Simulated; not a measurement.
# BCl (triplet): PBE, r2SCAN, PBE0, B3LYP, wB97X-V, wB97M-V, B2PLYP over vertical spin and charge gaps, cc-pVDZ, part 2 of 3

Gaussian basis; cc-pVDZ, all electrons in the functionals, frozen cores in the correlation of double hybrids and RPA. The steps go on from the part before.

### 16 PBE0, charge 1, quartet

in.yaml reads:

```yaml
crystal:
  periodic: [false, false, false]
  atoms:
    - {symbol: B, position_ang: [0.000000, 0.000000, 0.000000]}
    - {symbol: Cl, position_ang: [0.000000, 0.000000, 1.696600]}
basis:
  gaussian: {orbitals: cc-pVDZ}
total_charge: 1
magnetization: {spin_polarized: true, initial_magnetization: 3}
hamiltonian: {xc: {name: PBE0}}
output: {orbitals: {seedname: orbitals}}
```

Launch:

```
> dft run in.yaml --threads 1 --pin off --events-out ev --progress --plain --max-ram 2816MiB --backend cpu
```

Standard output, shortened:

```text
Functional definition: PBE0
  name "PBE0"
  cite "Adamo & Barone, J. Chem. Phys. 110, 6158 (1999) doi:10.1063/1.478522"
  cite "Perdew, Burke & Ernzerhof, Phys. Rev. Lett. 77, 3865 (1996) doi:10.1103/PhysRevLett.77.3865"
  parent pbe
[...]
329 factors; integrals over basis functions are off by at most 8.4e-4 eV
[...]
mean field -13176.76216726 eV, -484.2370781166 hartree, gradient 1.3e-5 eV, S^2 3.754046; 1 other end points of the search recorded, 0 dependent functions left out
reference -13176.76218679 eV, -484.2370788344 hartree; 12, 9 occupied and 20, 23 virtual orbitals, 329 factors
Total energy: -13176.76218679 eV, -484.2370788344 hartree
```

Run time: 0.49 s. Hardware: 1 thread of AMD EPYC 7R13, shared host.

From the report: ⟨S²⟩ of the determinant 3.754 (pure quartet: 3.75).

From charge 0, triplet: +302.2 kcal/mol.

Orbitals, density, ELF and potential are computed afterwards from the orbital file.

Frontier orbitals at PBE0/cc-pVDZ (alpha spin), with the share of their density that lies nearest to each atom:

```tsv
orbital	energy (eV)	lies on
HOMO	-12.96	B1 86 %; Cl2 14 %
LUMO	-9.67	B1 86 %; Cl2 14 %
```

ELF in a plane through or near 2 of the atoms.

Ten even steps from '0' (0.00) to '9' (0.93):
```
0000000000000000000000000000
0000000000000000000000000000
0000000000000001222110000000
0000000000000113555431000000
0000000000000124677642100000
0000011111001357899864310000
0000123432112578999986420000
0000245652114789999997620000
0000367851114897223898631000
0001377843973994586498731000
0001478844983994687498731000
0000367850004896222798631000
0000245652114789889997620000
0000123432112578999986420000
0000011111001357899864310000
0000000000000124677642100000
0000000000000113555431000000
0000000000000001222100000000
0000000000000000000000000000
0000000000000000000000000000
```
The map spans 6.9 Å across and 5.2 Å up, centred on the molecule. Atoms in the plane (x, y in Å): B1 (-0.8, 0.0), Cl2 (0.8, 0.0).

On the surface of density 0.002 e/bohr³ the electrostatic potential runs from 5.32 V near B1 to 8.55 V near Cl2.

The spin density lies nearest to B1 62 %; Cl2 38 %.

### 17 B3LYP, charge 0, triplet

in.yaml reads:

```yaml
crystal:
  periodic: [false, false, false]
  atoms:
    - {symbol: B, position_ang: [0.000000, 0.000000, 0.000000]}
    - {symbol: Cl, position_ang: [0.000000, 0.000000, 1.696600]}
basis:
  gaussian: {orbitals: cc-pVDZ}
magnetization: {spin_polarized: true, initial_magnetization: 2}
hamiltonian: {xc: {name: B3LYP}}
```

Same command.

Standard output, shortened:

```text
Functional definition: B3LYP
  name "B3LYP"
  cite "Stephens, Devlin, Chabalowski & Frisch, J. Phys. Chem. 98, 11623 (1994) doi:10.1021/j100096a001"
  cite "Becke, Phys. Rev. A 38, 3098 (1988) doi:10.1103/PhysRevA.38.3098"
  cite "Lee, Yang & Parr, Phys. Rev. B 37, 785 (1988) doi:10.1103/PhysRevB.37.785"
  cite "Vosko, Wilk & Nusair, Can. J. Phys. 58, 1200 (1980) doi:10.1139/p80-159"
[...]
329 factors; integrals over basis functions are off by at most 8.4e-4 eV
[...]
mean field -13195.29401636 eV, -484.9181110098 hartree, gradient 2.1e-5 eV, S^2 2.003361; 0 other end points of the search recorded, 0 dependent functions left out
reference -13195.29418830 eV, -484.9181173284 hartree; 12, 10 occupied and 20, 22 virtual orbitals, 329 factors
Total energy: -13195.29418830 eV, -484.9181173284 hartree
```

Run time: 0.49 s. Hardware: 1 thread of AMD EPYC 7R13, shared host.

From the report: ⟨S²⟩ of the determinant 2.003 (pure triplet: 2.00).

### 18 B3LYP, charge 0, singlet

Edit in.yaml of step 17 so:

```diff
@@ -7,3 +7,3 @@
   gaussian: {orbitals: cc-pVDZ}
-magnetization: {spin_polarized: true, initial_magnetization: 2}
+magnetization: {spin_polarized: true, initial_magnetization: 0}
 hamiltonian: {xc: {name: B3LYP}}
```

Same command.

Standard output, shortened:

```text
Functional definition: B3LYP
  name "B3LYP"
  cite "Stephens, Devlin, Chabalowski & Frisch, J. Phys. Chem. 98, 11623 (1994) doi:10.1021/j100096a001"
  cite "Becke, Phys. Rev. A 38, 3098 (1988) doi:10.1103/PhysRevA.38.3098"
  cite "Lee, Yang & Parr, Phys. Rev. B 37, 785 (1988) doi:10.1103/PhysRevB.37.785"
  cite "Vosko, Wilk & Nusair, Can. J. Phys. 58, 1200 (1980) doi:10.1139/p80-159"
[...]
329 factors; integrals over basis functions are off by at most 8.4e-4 eV
[...]
mean field -13197.65740310 eV, -485.0049638704 hartree, gradient 1.5e-5 eV, S^2 0.000000; 1 other end points of the search recorded, 0 dependent functions left out
reference -13197.65757070 eV, -485.0049700295 hartree; 11, 11 occupied and 21, 21 virtual orbitals, 329 factors
Total energy: -13197.65757070 eV, -485.0049700295 hartree
```

Wall time 0.51 s (1 thread of AMD EPYC 7R13, shared host).

From the report: ⟨S²⟩ of the determinant 0.000 (pure singlet: 0.00).

From charge 0, triplet: -54.5 kcal/mol.

### 19 B3LYP, charge 0, quintet

Edit in.yaml of step 18 so:

```diff
@@ -7,3 +7,3 @@
   gaussian: {orbitals: cc-pVDZ}
-magnetization: {spin_polarized: true, initial_magnetization: 0}
+magnetization: {spin_polarized: true, initial_magnetization: 4}
 hamiltonian: {xc: {name: B3LYP}}
```

Launched as before.

Standard output, shortened:

```text
Functional definition: B3LYP
  name "B3LYP"
  cite "Stephens, Devlin, Chabalowski & Frisch, J. Phys. Chem. 98, 11623 (1994) doi:10.1021/j100096a001"
  cite "Becke, Phys. Rev. A 38, 3098 (1988) doi:10.1103/PhysRevA.38.3098"
  cite "Lee, Yang & Parr, Phys. Rev. B 37, 785 (1988) doi:10.1103/PhysRevB.37.785"
  cite "Vosko, Wilk & Nusair, Can. J. Phys. 58, 1200 (1980) doi:10.1139/p80-159"
[...]
329 factors; integrals over basis functions are off by at most 8.4e-4 eV
[...]
mean field -13188.99359219 eV, -484.6865746919 hartree, gradient 3.0e-5 eV, S^2 6.002919; 0 other end points of the search recorded, 0 dependent functions left out
reference -13188.99377546 eV, -484.6865814270 hartree; 13, 9 occupied and 19, 23 virtual orbitals, 329 factors
Total energy: -13188.99377546 eV, -484.6865814270 hartree
```

It took 0.45 s on 1 thread of AMD EPYC 7R13, shared host.

From the report: ⟨S²⟩ of the determinant 6.003 (pure quintet: 6.00).

From charge 0, triplet: +145.3 kcal/mol.

### 20 B3LYP, charge 1, doublet

Edit in.yaml of step 19 so:

```diff
@@ -7,3 +7,4 @@
   gaussian: {orbitals: cc-pVDZ}
-magnetization: {spin_polarized: true, initial_magnetization: 4}
+total_charge: 1
+magnetization: {spin_polarized: true, initial_magnetization: 1}
 hamiltonian: {xc: {name: B3LYP}}
```

The command is unchanged.

Standard output, shortened:

```text
Functional definition: B3LYP
  name "B3LYP"
  cite "Stephens, Devlin, Chabalowski & Frisch, J. Phys. Chem. 98, 11623 (1994) doi:10.1021/j100096a001"
  cite "Becke, Phys. Rev. A 38, 3098 (1988) doi:10.1103/PhysRevA.38.3098"
  cite "Lee, Yang & Parr, Phys. Rev. B 37, 785 (1988) doi:10.1103/PhysRevB.37.785"
  cite "Vosko, Wilk & Nusair, Can. J. Phys. 58, 1200 (1980) doi:10.1139/p80-159"
[...]
329 factors; integrals over basis functions are off by at most 8.4e-4 eV
[...]
mean field -13187.67339502 eV, -484.6380583409 hartree, gradient 8.9e-6 eV, S^2 0.755627; 0 other end points of the search recorded, 0 dependent functions left out
reference -13187.67355966 eV, -484.6380643913 hartree; 11, 10 occupied and 21, 22 virtual orbitals, 329 factors
Total energy: -13187.67355966 eV, -484.6380643913 hartree
```

Run time: 0.46 s. Hardware: 1 thread of AMD EPYC 7R13, shared host.

From the report: ⟨S²⟩ of the determinant 0.756 (pure doublet: 0.75).

From charge 0, triplet: +175.7 kcal/mol.

### 21 B3LYP, charge 1, quartet

Edit in.yaml of step 20 so:

```diff
@@ -8,3 +8,3 @@
 total_charge: 1
-magnetization: {spin_polarized: true, initial_magnetization: 1}
+magnetization: {spin_polarized: true, initial_magnetization: 3}
 hamiltonian: {xc: {name: B3LYP}}
```

The command is unchanged.

Standard output, shortened:

```text
Functional definition: B3LYP
  name "B3LYP"
  cite "Stephens, Devlin, Chabalowski & Frisch, J. Phys. Chem. 98, 11623 (1994) doi:10.1021/j100096a001"
  cite "Becke, Phys. Rev. A 38, 3098 (1988) doi:10.1103/PhysRevA.38.3098"
  cite "Lee, Yang & Parr, Phys. Rev. B 37, 785 (1988) doi:10.1103/PhysRevB.37.785"
  cite "Vosko, Wilk & Nusair, Can. J. Phys. 58, 1200 (1980) doi:10.1139/p80-159"
[...]
329 factors; integrals over basis functions are off by at most 8.4e-4 eV
[...]
mean field -13182.15585101 eV, -484.4352923385 hartree, gradient 1.1e-5 eV, S^2 3.752915; 3 other end points of the search recorded, 0 dependent functions left out
reference -13182.15601245 eV, -484.4352982713 hartree; 12, 9 occupied and 20, 23 virtual orbitals, 329 factors
Total energy: -13182.15601245 eV, -484.4352982713 hartree
```

It took 1.1 s on 1 thread of AMD EPYC 7R13, shared host.

From the report: ⟨S²⟩ of the determinant 3.753 (pure quartet: 3.75).

From charge 0, triplet: +303.0 kcal/mol.

### 22 wB97X-V, charge 0, triplet

in.yaml reads:

```yaml
crystal:
  periodic: [false, false, false]
  atoms:
    - {symbol: B, position_ang: [0.000000, 0.000000, 0.000000]}
    - {symbol: Cl, position_ang: [0.000000, 0.000000, 1.696600]}
basis:
  gaussian: {orbitals: cc-pVDZ}
magnetization: {spin_polarized: true, initial_magnetization: 2}
hamiltonian: {xc: {name: wB97X-V}}
```

Launched as before.

Standard output, shortened:

```text
Functional definition: wB97X-V
  name "wB97X-V"
  cite "Mardirossian & Head-Gordon, Phys. Chem. Chem. Phys. 16, 9904 (2014) doi:10.1039/C3CP54374A"
  cite "Becke, J. Chem. Phys. 107, 8554 (1997) doi:10.1063/1.475007"
  cite "Vydrov & Van Voorhis, J. Chem. Phys. 133, 244103 (2010) doi:10.1063/1.3521275"
[...]
      + integral(e_c_pw_opposite_spin*poly(b97_u_opposite, cos0, cos1)) + vv10(b, c)
329 factors; integrals over basis functions are off by at most 8.4e-4 eV
85 factors; integrals over basis functions are off by at most 3.0e-5 eV
[...]
mean field -13192.66272548 eV, -484.8214128535 hartree, gradient 4.5e-5 eV, S^2 2.003078; 0 other end points of the search recorded, 0 dependent functions left out
reference -13192.66272585 eV, -484.8214128670 hartree; 12, 10 occupied and 20, 22 virtual orbitals, 329 factors
Total energy: -13192.66272585 eV, -484.8214128670 hartree
```

It took 1.4 s on 1 thread of AMD EPYC 7R13, shared host.

From the report: ⟨S²⟩ of the determinant 2.003 (pure triplet: 2.00).

### 23 wB97X-V, charge 1, doublet

Edit in.yaml of step 22 so:

```diff
@@ -7,3 +7,4 @@
   gaussian: {orbitals: cc-pVDZ}
-magnetization: {spin_polarized: true, initial_magnetization: 2}
+total_charge: 1
+magnetization: {spin_polarized: true, initial_magnetization: 1}
 hamiltonian: {xc: {name: wB97X-V}}
```

The command is unchanged.

Standard output, shortened:

```text
Functional definition: wB97X-V
  name "wB97X-V"
  cite "Mardirossian & Head-Gordon, Phys. Chem. Chem. Phys. 16, 9904 (2014) doi:10.1039/C3CP54374A"
  cite "Becke, J. Chem. Phys. 107, 8554 (1997) doi:10.1063/1.475007"
  cite "Vydrov & Van Voorhis, J. Chem. Phys. 133, 244103 (2010) doi:10.1063/1.3521275"
[...]
      + integral(e_c_pw_opposite_spin*poly(b97_u_opposite, cos0, cos1)) + vv10(b, c)
329 factors; integrals over basis functions are off by at most 8.4e-4 eV
85 factors; integrals over basis functions are off by at most 3.0e-5 eV
[...]
mean field -13185.07754960 eV, -484.5426627814 hartree, gradient 2.5e-5 eV, S^2 0.754578; 0 other end points of the search recorded, 0 dependent functions left out
reference -13185.07754920 eV, -484.5426627666 hartree; 11, 10 occupied and 21, 22 virtual orbitals, 329 factors
Total energy: -13185.07754920 eV, -484.5426627666 hartree
```

Wall time 1.8 s (1 thread of AMD EPYC 7R13, shared host).

From the report: ⟨S²⟩ of the determinant 0.755 (pure doublet: 0.75).

From charge 0, triplet: +174.9 kcal/mol.

### 24 wB97M-V, charge 0, triplet

in.yaml reads:

```yaml
crystal:
  periodic: [false, false, false]
  atoms:
    - {symbol: B, position_ang: [0.000000, 0.000000, 0.000000]}
    - {symbol: Cl, position_ang: [0.000000, 0.000000, 1.696600]}
basis:
  gaussian: {orbitals: cc-pVDZ}
magnetization: {spin_polarized: true, initial_magnetization: 2}
hamiltonian: {xc: {name: wB97M-V}}
output: {forces: true, orbitals: {seedname: orbitals}}
```

Launched as before.

Standard output:

```text
Functional definition: wB97M-V
  name "wB97M-V"
  cite "Mardirossian & Head-Gordon, J. Chem. Phys. 144, 214110 (2016) doi:10.1063/1.4952647"
  cite "Becke, J. Chem. Phys. 107, 8554 (1997) doi:10.1063/1.475007"
  cite "Vydrov & Van Voorhis, J. Chem. Phys. 133, 244103 (2010) doi:10.1063/1.3521275"
  # Of w^i u^j: cxij and so on, Table III.
  parameter omega = 0.3/bohr
  parameter cx = 0.15
  parameter cx01 = 1.007
  parameter cx10 = 0.259
  parameter css00 = 0.443
  parameter css04 = -1.437
  parameter css10 = -4.535
  parameter css20 = -3.390
  parameter css43 = 4.278
  parameter cos00 = 1.000
  parameter cos10 = 1.358
  parameter cos20 = 2.924
  parameter cos21 = -8.812
  parameter cos60 = -1.390
  parameter cos61 = 9.142
  parameter b = 6.0
  parameter c = 0.01
  gx(w, u) = 1 - cx + cx01*u + cx10*w
  gss(w, u) = css00 + css04*u^4 + css10*w + css20*w^2 + css43*w^4*u^3
  gos(w, u) = cos00 + cos10*w + (cos20 + cos21*u)*w^2 + (cos60 + cos61*u)*w^6
  exchange = spin_sum(e_x_unif_sr(omega)*gx(b97_w, b97_u_x)) + cx*exact_x_sr(omega) + exact_x_lr(omega)
  correlation = spin_sum(e_c_pw_mod_same_spin*gss(b97_w, b97_u_same))
      + integral(e_c_pw_mod_opposite_spin*gos(b97_w_opposite, b97_u_opposite)) + vv10(b, c)
329 factors; integrals over basis functions are off by at most 8.4e-4 eV
85 factors; integrals over basis functions are off by at most 3.0e-5 eV
mean field evaluation 1: about -13193.1200 eV, gradient 5.2e0 eV
mean field evaluation 2: about -13193.5907 eV, gradient 2.4e0 eV
mean field evaluation 4: about -13193.7406 eV, gradient 3.9e-1 eV
mean field evaluation 8: about -13193.7894 eV, gradient 1.0e-2 eV
mean field evaluation 16: about -13193.7894 eV, gradient 2.8e-5 eV
mean field -13193.78942279 eV, -484.8628182160 hartree, gradient 2.8e-5 eV, S^2 2.003836; 0 other end points of the search recorded, 0 dependent functions left out
the calculation of the forces begins
reference -13193.78944721 eV, -484.8628191133 hartree; 12, 10 occupied and 20, 22 virtual orbitals, 329 factors
Total energy: -13193.78944721 eV, -484.8628191133 hartree
Atom 0 at     0.000000     0.000000     0.000000 Å, force     0.000000    -0.000000    -0.643396 eV/Å
Atom 1 at     0.000000     0.000000     1.696600 Å, force     0.000000     0.000000     0.643396 eV/Å
Dipole moment:    -0.000000    -0.000000    -0.000687 e Å
```

Run time: 1.8 s. Hardware: 1 thread of AMD EPYC 7R13, shared host.

From the report: ⟨S²⟩ of the determinant 2.004 (pure triplet: 2.00).

### 25 wB97M-V, charge 0, singlet

in.yaml reads:

```yaml
crystal:
  periodic: [false, false, false]
  atoms:
    - {symbol: B, position_ang: [0.000000, 0.000000, 0.000000]}
    - {symbol: Cl, position_ang: [0.000000, 0.000000, 1.696600]}
basis:
  gaussian: {orbitals: cc-pVDZ}
magnetization: {spin_polarized: true, initial_magnetization: 0}
hamiltonian: {xc: {name: wB97M-V}}
output: {orbitals: {seedname: orbitals}}
```

Launched as before.

Standard output, shortened:

```text
Functional definition: wB97M-V
  name "wB97M-V"
  cite "Mardirossian & Head-Gordon, J. Chem. Phys. 144, 214110 (2016) doi:10.1063/1.4952647"
  cite "Becke, J. Chem. Phys. 107, 8554 (1997) doi:10.1063/1.475007"
  cite "Vydrov & Van Voorhis, J. Chem. Phys. 133, 244103 (2010) doi:10.1063/1.3521275"
  # Of w^i u^j: cxij and so on, Table III.
[...]
  gx(w, u) = 1 - cx + cx01*u + cx10*w
[...]
329 factors; integrals over basis functions are off by at most 8.4e-4 eV
85 factors; integrals over basis functions are off by at most 3.0e-5 eV
[...]
mean field -13196.45957201 eV, -484.9609443897 hartree, gradient 6.2e-6 eV, S^2 0.000000; 0 other end points of the search recorded, 0 dependent functions left out
reference -13196.45959667 eV, -484.9609452962 hartree; 11, 11 occupied and 21, 21 virtual orbitals, 329 factors
Total energy: -13196.45959667 eV, -484.9609452962 hartree
```

Wall time 1.4 s (1 thread of AMD EPYC 7R13, shared host).

From the report: ⟨S²⟩ of the determinant 0.000 (pure singlet: 0.00).

From charge 0, triplet: -61.6 kcal/mol.

### 26 wB97M-V, charge 0, quintet

Edit in.yaml of step 25 so:

```diff
@@ -7,3 +7,3 @@
   gaussian: {orbitals: cc-pVDZ}
-magnetization: {spin_polarized: true, initial_magnetization: 0}
+magnetization: {spin_polarized: true, initial_magnetization: 4}
 hamiltonian: {xc: {name: wB97M-V}}
```

Same command.

Standard output, shortened:

```text
Functional definition: wB97M-V
  name "wB97M-V"
  cite "Mardirossian & Head-Gordon, J. Chem. Phys. 144, 214110 (2016) doi:10.1063/1.4952647"
  cite "Becke, J. Chem. Phys. 107, 8554 (1997) doi:10.1063/1.475007"
  cite "Vydrov & Van Voorhis, J. Chem. Phys. 133, 244103 (2010) doi:10.1063/1.3521275"
  # Of w^i u^j: cxij and so on, Table III.
[...]
  gx(w, u) = 1 - cx + cx01*u + cx10*w
[...]
329 factors; integrals over basis functions are off by at most 8.4e-4 eV
85 factors; integrals over basis functions are off by at most 3.0e-5 eV
[...]
mean field -13187.46976364 eV, -484.6305750256 hartree, gradient 5.8e-5 eV, S^2 6.001856; 0 other end points of the search recorded, 0 dependent functions left out
reference -13187.46978652 eV, -484.6305758667 hartree; 13, 9 occupied and 19, 23 virtual orbitals, 329 factors
Total energy: -13187.46978652 eV, -484.6305758667 hartree
```

Wall time 1.5 s (1 thread of AMD EPYC 7R13, shared host).

From the report: ⟨S²⟩ of the determinant 6.002 (pure quintet: 6.00).

From charge 0, triplet: +145.7 kcal/mol.

### 27 wB97M-V, charge 1, doublet

in.yaml reads:

```yaml
crystal:
  periodic: [false, false, false]
  atoms:
    - {symbol: B, position_ang: [0.000000, 0.000000, 0.000000]}
    - {symbol: Cl, position_ang: [0.000000, 0.000000, 1.696600]}
basis:
  gaussian: {orbitals: cc-pVDZ}
total_charge: 1
magnetization: {spin_polarized: true, initial_magnetization: 1}
hamiltonian: {xc: {name: wB97M-V}}
output: {forces: true, orbitals: {seedname: orbitals}}
```

Same command.

Standard output:

```text
Functional definition: wB97M-V
  name "wB97M-V"
  cite "Mardirossian & Head-Gordon, J. Chem. Phys. 144, 214110 (2016) doi:10.1063/1.4952647"
  cite "Becke, J. Chem. Phys. 107, 8554 (1997) doi:10.1063/1.475007"
  cite "Vydrov & Van Voorhis, J. Chem. Phys. 133, 244103 (2010) doi:10.1063/1.3521275"
  # Of w^i u^j: cxij and so on, Table III.
  parameter omega = 0.3/bohr
  parameter cx = 0.15
  parameter cx01 = 1.007
  parameter cx10 = 0.259
  parameter css00 = 0.443
  parameter css04 = -1.437
  parameter css10 = -4.535
  parameter css20 = -3.390
  parameter css43 = 4.278
  parameter cos00 = 1.000
  parameter cos10 = 1.358
  parameter cos20 = 2.924
  parameter cos21 = -8.812
  parameter cos60 = -1.390
  parameter cos61 = 9.142
  parameter b = 6.0
  parameter c = 0.01
  gx(w, u) = 1 - cx + cx01*u + cx10*w
  gss(w, u) = css00 + css04*u^4 + css10*w + css20*w^2 + css43*w^4*u^3
  gos(w, u) = cos00 + cos10*w + (cos20 + cos21*u)*w^2 + (cos60 + cos61*u)*w^6
  exchange = spin_sum(e_x_unif_sr(omega)*gx(b97_w, b97_u_x)) + cx*exact_x_sr(omega) + exact_x_lr(omega)
  correlation = spin_sum(e_c_pw_mod_same_spin*gss(b97_w, b97_u_same))
      + integral(e_c_pw_mod_opposite_spin*gos(b97_w_opposite, b97_u_opposite)) + vv10(b, c)
329 factors; integrals over basis functions are off by at most 8.4e-4 eV
85 factors; integrals over basis functions are off by at most 3.0e-5 eV
mean field evaluation 1: about -13183.0362 eV, gradient 2.1e1 eV
mean field evaluation 2: about -13182.4296 eV, gradient 2.7e1 eV
mean field evaluation 4: about -13186.3110 eV, gradient 7.4e-1 eV
mean field evaluation 8: about -13186.3681 eV, gradient 4.2e-2 eV
mean field evaluation 16: about -13186.3681 eV, gradient 1.5e-5 eV
mean field -13186.36813565 eV, -484.5900909436 hartree, gradient 1.5e-5 eV, S^2 0.755556; 0 other end points of the search recorded, 0 dependent functions left out
the calculation of the forces begins
reference -13186.36816145 eV, -484.5900918920 hartree; 11, 10 occupied and 21, 22 virtual orbitals, 329 factors
Total energy: -13186.36816145 eV, -484.5900918920 hartree
Atom 0 at     0.000000     0.000000     0.000000 Å, force     0.000000    -0.000000     2.740748 eV/Å
Atom 1 at     0.000000     0.000000     1.696600 Å, force     0.000000     0.000000    -2.740748 eV/Å
Dipole moment:     0.000000    -0.000000    -0.740809 e Å
```

It took 2.1 s on 1 thread of AMD EPYC 7R13, shared host.

From the report: ⟨S²⟩ of the determinant 0.756 (pure doublet: 0.75).

From charge 0, triplet: +171.1 kcal/mol.

### 28 wB97M-V, charge 1, quartet

Edit in.yaml of step 27 so:

```diff
@@ -8,4 +8,4 @@
 total_charge: 1
-magnetization: {spin_polarized: true, initial_magnetization: 1}
+magnetization: {spin_polarized: true, initial_magnetization: 3}
 hamiltonian: {xc: {name: wB97M-V}}
-output: {forces: true, orbitals: {seedname: orbitals}}
+output: {orbitals: {seedname: orbitals}}
```

The command is unchanged.

Standard output, shortened:

```text
Functional definition: wB97M-V
  name "wB97M-V"
  cite "Mardirossian & Head-Gordon, J. Chem. Phys. 144, 214110 (2016) doi:10.1063/1.4952647"
  cite "Becke, J. Chem. Phys. 107, 8554 (1997) doi:10.1063/1.475007"
  cite "Vydrov & Van Voorhis, J. Chem. Phys. 133, 244103 (2010) doi:10.1063/1.3521275"
  # Of w^i u^j: cxij and so on, Table III.
[...]
  gx(w, u) = 1 - cx + cx01*u + cx10*w
[...]
329 factors; integrals over basis functions are off by at most 8.4e-4 eV
85 factors; integrals over basis functions are off by at most 3.0e-5 eV
[...]
mean field -13180.67490454 eV, -484.3808685596 hartree, gradient 1.8e-5 eV, S^2 3.752233; 3 other end points of the search recorded, 0 dependent functions left out
reference -13180.67493014 eV, -484.3808695004 hartree; 12, 9 occupied and 20, 23 virtual orbitals, 329 factors
Total energy: -13180.67493014 eV, -484.3808695004 hartree
```

Run time: 4.1 s. Hardware: 1 thread of AMD EPYC 7R13, shared host.

From the report: ⟨S²⟩ of the determinant 3.752 (pure quartet: 3.75).

From charge 0, triplet: +302.4 kcal/mol.

(Continued in part 3 of 3.)
